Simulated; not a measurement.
A run. Input:

Input:
```yaml
crystal:
  lattice:
    - [3.5827793301, 0.0, 0.0]
    - [-1.791389665, 3.102777916, 0.0]
    - [0.0, 0.0, 4.668382058]
  atoms:
    - { symbol: Pt, position: [0.0, 0.0, 0.0] }
    - { symbol: S, position: [0.3333333333, 0.6666666667, 0.2584146927] }
    - { symbol: S, position: [0.6666666667, 0.3333333333, 0.7415853073] }
kpoints:
  mp_grid: { grid: [13, 13, 9] }
  band_path:
    path:
      - [[0.0, 0.0, 0.0], [0.5, 0.0, 0.0], [0.3333333333, 0.3333333333, 0.0], [0.0, 0.0, 0.0], [0.0, 0.0, 0.5], [0.5, 0.0, 0.5], [0.3333333333, 0.3333333333, 0.5], [0.0, 0.0, 0.5]]  # Γ-M-K-Γ-A-L-H-A
      - [[0.5, 0.0, 0.5], [0.5, 0.0, 0.0]]  # L-M
      - [[0.3333333333, 0.3333333333, 0.5], [0.3333333333, 0.3333333333, 0.0]]  # H-K
    npoints: 12
basis: { xc_grid: 2 }
hamiltonian:
  xc: pbe
  dispersion: d3bj
  pseudopotentials: { kind: paw }
scf:
  n_extra_bands: 8
  convergence: { dr2_threshold: 0.0000000001 }
  occupations: { method: gaussian, width: 0.05 }
checkpoint: { write: metal.run }
output:
  forces: true
  stress: true
  eigenvalues: true
  cutoff_correction: 700 eV
  dos:
    e_range: [-15.0, 12.0]
    de: 0.05
    nscf_kmesh: { grid: [20, 20, 13] }
    projected: { site_lists: { cell: [Pt, S] } }
```

Output (shortened):

```
Pseudopotential: Pt, paw, valence charge 18
Pseudopotential: S, paw, valence charge 6
Functional definition: PBE
Crystal: 3 atoms, lattice volume = 51.896 Å³
Basis set: ecut = 420 eV, 993 PW (Γ), exchange–correlation on 48×48×64 points (8 copies of the dense FFT grid, shifted against one another)
Bands: 23, of which v1, the nominal top of the filled ones, is band 15 counted from 1 (14 counted from 0)
Symmetry: 12 space group operations
Space group: P-3m1 (ITA 164), of the structure as read, at distance tolerance 3.7e-5 Å
k-points: 161 of 1521
SCF iter   1: F=—  HF=-14329.467169 eV  |F-HF|=—  |Δ(HF+E_count)|=         —  Δρ=3.58e-3  dr2=3.54e-3  ethr=1.77e-3  ⟨swp⟩=5.6  Hψ=18184  notcnv=0  defer=90
preconditioner: auto → Resta (q_TF=auto, 2.490 Å⁻¹)
SCF iter   2: F=—  HF=-14329.467535 eV  |F-HF|=—  |Δ(HF+E_count)|=   3.66e-4  Δρ=1.72e-3  dr2=8.65e-4  ethr=1.18e-5  ⟨swp⟩=2.2  Hψ=5784  notcnv=0  defer=258
SCF iter   3: F=—  HF=-14329.467751 eV  |F-HF|=—  |Δ(HF+E_count)|=   2.16e-4  Δρ=2.36e-4  dr2=2.02e-5  ethr=2.88e-6  ⟨swp⟩=2.1  Hψ=4870  notcnv=0  defer=258
SCF iter   4: F=—  HF=-14329.467728 eV  |F-HF|=—  |Δ(HF+E_count)|=   2.28e-5  Δρ=7.65e-5  dr2=2.27e-6  ethr=6.74e-8  ⟨swp⟩=2.1  Hψ=4711  notcnv=0  defer=258
SCF iter   5: F=—  HF=-14329.467728 eV  |F-HF|=—  |Δ(HF+E_count)|=   2.50e-7  Δρ=1.56e-5  dr2=1.06e-7  ethr=7.58e-9  ⟨swp⟩=2.0  Hψ=4783  notcnv=0  defer=258
SCF iter   6: F=—  HF=-14329.467728 eV  |F-HF|=—  |Δ(HF+E_count)|=   1.11e-7  Δρ=3.05e-6  dr2=4.64e-9  ethr=3.52e-10  ⟨swp⟩=2.0  Hψ=5012  notcnv=0  defer=258
SCF iter   7: F=—  HF=-14329.467728 eV  |F-HF|=—  |Δ(HF+E_count)|=   5.87e-9  Δρ=6.14e-7  dr2=2.85e-10  ethr=1.55e-11  ⟨swp⟩=2.0  Hψ=4936  notcnv=0  defer=258
SCF iter   8: F=-14329.467728 eV  HF=-14329.467728 eV  |F-HF|=2.00e-11  |Δ(HF+E_count)|=  4.46e-10  Δρ=1.19e-7  dr2=6.49e-12  ethr=1.00e-12  ⟨swp⟩=9.0  Hψ=15357  notcnv=0
SCF 1 converged in 8 iterations: F = -14329.467728 eV  dr2 = 6.49e-12
NSCF: frozen V_eff on 111 k-points
NSCF: frozen V_eff on 506 k-points
SCF converged after 8 iterations
Free energy (F): -14329.467728 eV
Harris-Foulkes:  -14329.467728 eV  (|F-HF|=2.00e-11)
Internal energy: -14329.467645 eV  (E = F + TS)
E sigma→0 (E₀):  -14329.467687 eV
Entropy (-TS):   -0.000083 eV (-0.028 meV/atom)
Estimated correction to a cutoff of 700 eV: -0.003824 eV
Fermi energy:    12.448090 eV
--- Per-component energies (eV) ---
  E_band       = -288.030605
  E_kinetic    = 851.055319
  E_local      = -2787.853904  (includes V_loc(G=0)·N_el)
  E_nonlocal   = 255.433763
  E_hartree    = 1084.772397
  E_xc         = -456.464789
  E_vxc        = -478.458329  (∫ρ·V_xc dr)
  E_paw        = -10653.917311  (= ΣΔE_a)
  E_vpaw       = -297.752422  (= ΣTr[D̂ρ^β])
  E_aug_tail   = 0.000191  (compensation charges beyond the density's cutoff)
  E_ewald      = -2621.140308
  E_disp       = -1.353003  (pairwise vdW)
  E_smearing   = -0.000083  (= −TS)
  E_closure    = 0.000000  (closes the sum)
  Σ components = -14329.467728   (vs F -14329.467728, Δ=0.00e0)
  [band-id]    e_kinetic+e_local+e_nonlocal+2·e_hartree+e_vxc+e_vpaw+e_augmentation_tail = -288.030588   (vs E_band -288.030605, Δ=1.70e-5)
--- Forces (eV/Å), atoms counted from 1 ---
  atom   1  Pt     0.00000000     0.00000000     0.00000000
  atom   2  S      0.00000000     0.00000000     0.00479294
  atom   3  S      0.00000000     0.00000000    -0.00479294
  max |Σ_I F_I| component: 9.25e-18 eV/Å
--- Stress (GPa, compression-positive) ---
        0.014711       0.000000       0.000000
        0.000000       0.014711       0.000000
        0.000000       0.000000      -0.031334
  P = ⅓ Tr σ = -0.0006 GPa (-0.006 kbar)
--- Band table (eV; the first three rows and the last of 161) ---
  k-point 0: bands = ["-87.4566", "-41.6927", "-41.6927", "-41.5774", "-3.5421", "-0.1189", "4.7978", "5.3352", "5.3352", "8.1795", "8.1795", "9.9374", "10.8175", "10.8175", "12.4623", "13.5902", "13.5902", "16.0211", "17.4089", "19.7340", "19.7340", "24.5478", "24.5478"]
  k-point 1: bands = ["-87.4566", "-41.6927", "-41.6927", "-41.5774", "-3.4841", "-0.2846", "5.0082", "5.3431", "5.3431", "8.1715", "8.1715", "9.9087", "10.7466", "10.7466", "12.2244", "13.7131", "13.7131", "16.1564", "17.6563", "19.7021", "19.7021", "24.0114", "24.0114"]
  k-point 2: bands = ["-87.4566", "-41.6927", "-41.6927", "-41.5775", "-3.3164", "-0.6946", "5.3631", "5.3631", "5.5462", "8.1524", "8.1524", "9.7977", "10.5813", "10.5813", "11.6863", "14.0226", "14.0226", "16.5460", "18.2267", "19.5888", "19.5888", "23.1290", "23.1290"]
  k-point 160: bands = ["-87.4562", "-41.7077", "-41.7048", "-41.5748", "-1.2958", "-1.2002", "5.3200", "5.4288", "6.1005", "7.4588", "7.6607", "8.1653", "8.6399", "9.7882", "9.9729", "14.2309", "14.3981", "18.9078", "19.5996", "20.1813", "20.5506", "22.3136", "22.5531"]
```

Cost: around 22 core-seconds (rough) on shared cores.

The PBE+D3(BJ) relaxation kept the symmetry of its start; of distortions, only those at the zone centre were tested. No spin polarisation was allowed. The measured gap is 0.70 eV (bulk, cited; temperature not stated; as given in Two-dimensional noble-metal chalcogenides and phosphochalcogenides, Angew. Chem. Int. Ed. (2020), anie201914886, PMC7463173), which this level misses: PtS₂ comes out metallic in the relaxed cell, whose c is 4.668 Å against a measured 5.039 Å (COD 1537200). Scalar-relativistic: spin–orbit coupling is off unless named, which matters more the heavier the elements.

Potentials: the later of the program's two PAW sets.

The program is a plane-wave DFT code.
